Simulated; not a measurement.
**PO+ (quintet): inputs that go wrong**

4 inputs are run for PO+ (quintet) as typed; the log has to tell whether the result can be used and what must change.

Method: the settings change from run to run; program: unnamed code, Gaussian basis.

15 further runs of the same task are left out: 5 that didn't finish, 10 set aside as unsound or not needed.

## 1. The system

The geometry is a PBE0/def2-TZVP stationary point (not a proven minimum) of the parent state, kept for this charge and spin.

2 atoms, charge 1, spin multiplicity 5.

Atoms are counted from 1 here; the program's logs count them from 0.

Bond lengths: O1–P2 1.719 Å.

## 2. Input 1

File in.yaml:

```yaml
crystal:
  periodic: [false, false, false]
  atoms:
    - {symbol: O, position_ang: [0.000000, 0.000000, 0.000000]}
    - {symbol: P, position_ang: [0.000000, 0.000000, 1.718900]}
basis:
  gaussian: {orbitals: def2-SVPD}
total_charge: 1
magnetization: {spin_polarized: false, initial_magnetization: 4}
correlation: {method: sc_nevpt2, electrons: outside_noble_gas, active_space: {window: {electrons: 6, orbitals: 6}, places: [1, 2]}}
```

Run with:

```sh
> dft run in.yaml --threads 1 --pin off --events-out ev --progress --plain --max-ram 2393MiB
```

The program printed:

```text
Error: invalid value for `correlation.active_space`: name one of window, places and ras
```

Wall time 0.03 s (1 thread of Arm Neoverse V2, shared host).

What is wrong: The run was refused. The active space is defined twice. Cure: keep one definition.

## 3. Input 2

File in.yaml:

```yaml
crystal:
  periodic: [false, false, false]
  atoms:
    - {symbol: O, position_ang: [0.000000, 0.000000, 0.000000]}
    - {symbol: P, position_ang: [0.000000, 0.000000, 1.718900]}
basis:
  gaussian: {orbitals: 6-31G}
total_charge: 1
magnetization: {spin_polarized: false, initial_magnetization: 4}
hamiltonian: {pseudopotentials: {relativity: scalar}}
correlation: {method: fic_mrcisd_q, electrons: outside_noble_gas}
accuracy: high
```

Launched as before.

The program printed:

```text
Error: this correlation method needs an active space: name one as the reference
```

Wall time 0.03 s (1 thread of Arm Neoverse V2, shared host).

Diagnosis: The run was refused. This method needs an active space and has none. To mend it, add an active_space block.

## 4. Input 3

File in.yaml:

```yaml
crystal:
  periodic: [false, false, false]
  atoms:
    - {symbol: O, position_ang: [0.000000, 0.000000, 0.000000]}
    - {symbol: P, position_ang: [0.000000, 0.000000, 1.718900]}
basis:
  gaussian: {orbitals: aug-cc-pVDZ}
total_charge: 1
magnetization: {spin_polarized: false, initial_magnetization: 4}
correlation: {method: fic_mrcisd_q, electrons: all, active_space: {window: {electrons: 28, orbitals: 14}}}
accuracy: high
scf: {lower_state_search: off}
```

Same command.

The program printed:

```text
Functional definition: HF
  name "HF"
  cite "Fock, Z. Phys. 61, 126 (1930) doi:10.1007/BF01340294"
  parent pbe
  exchange = exact_x
  correlation = 0
these checks for a lower state are left out or cut short: stability, starts, cluster_reference, orbital_swaps, neighbouring_geometries, increment
868 factors; integrals over basis functions are off by at most 3.3e-9 eV
mean field evaluation 1: about -11292.1134 eV, gradient 2.8e1 eV
mean field evaluation 2: about -11292.1152 eV, gradient 2.8e1 eV
mean field evaluation 4: about -11295.0384 eV, gradient 2.7e0 eV
mean field evaluation 8: about -11295.0790 eV, gradient 2.0e-1 eV
mean field evaluation 16: about -11295.0812 eV, gradient 2.9e-8 eV
mean field -11295.08123440 eV, -415.0865792830 hartree, gradient 2.9e-8 eV, S^2 6.000000; 0 other end points of the search recorded, 0 dependent functions left out
reference -11295.08123440 eV, -415.0865792830 hartree; 13, 9 occupied and 37, 41 virtual orbitals, 868 factors
Error: 28 electrons in 14 orbitals form no window around the highest filled level of the reference
```

Wall time 0.54 s (1 thread of Arm Neoverse V2, shared host).

What is wrong: The run stopped with an error. The active window can't be built from these electrons and orbitals. Fix: choose counts that fit the spin, the electrons and the basis.

## 5. Input 4

File in.yaml:

```yaml
crystal:
  periodic: [false, false, false]
  atoms:
    - {symbol: O, position_ang: [0.000000, 0.000000, 0.000000]}
    - {symbol: P, position_ang: [0.000000, 0.000000, 1.718900]}
basis:
  gaussian: {orbitals: 6-31G, fitting: {mean_field: def2-universal-jkfit}}
total_charge: 1
correlation: {method: fic_mrcisd_q, electrons: valence, active_space: {window: {electrons: 6, orbitals: 6}}}
accuracy: high
magnetization: {spin_polarized: true, initial_magnetization: 4}
```

Launched as before.

The program printed:

```text
Error: invalid value for `correlation.active_space`: it starts from restricted Hartree–Fock orbitals; set hamiltonian.xc: hf without magnetization.spin_polarized
```

Run time: 0.03 s. Hardware: 1 thread of Arm Neoverse V2, shared host.

What is wrong: The run was refused. An active space is asked on unrestricted orbitals. Cure: drop spin_polarized: true.

## 6. How the runs ended

```tsv
input	level	ended	cause	time
1	NEVPT2(6,6)/def2-SVPD	refused	the active space is defined twice	0.03 s
2	'fic_mrcisd_q'/6-31G	refused	this method needs an active space and has none	0.03 s
3	MRCISD+Q(28,14)/aug-cc-pVDZ	stopped by an error	the active window can't be built from these electrons and orbitals	0.54 s
4	MRCISD+Q(6,6)/6-31G	refused	an active space is asked on unrestricted orbitals	0.03 s
```

3 refused, 1 stopped by an error.
